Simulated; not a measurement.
In LDA in a plane-wave PAW code, Pb in the fcc (Cu type) structure (Fm-3m) relaxes to a = 4.882 Å. Pb has 12 nearest neighbours from 3.45 Å (cuboctahedral).

Electronic character: metallic (no gap).

Measured, for comparison: a (Å) 4.902 [static lattice; 0 K; as given in Gábor I. Csonka, John P. Perdew, Adrienn Ruzsinszky et al., Physical Review B (2009), arXiv:0903.4037] against 4.882. The calculation is for a static lattice.

The LDA relaxation kept the symmetry of its start. Spin–orbit coupling is left out wherever it is not named.

Potentials: the later of the program's two PAW sets.
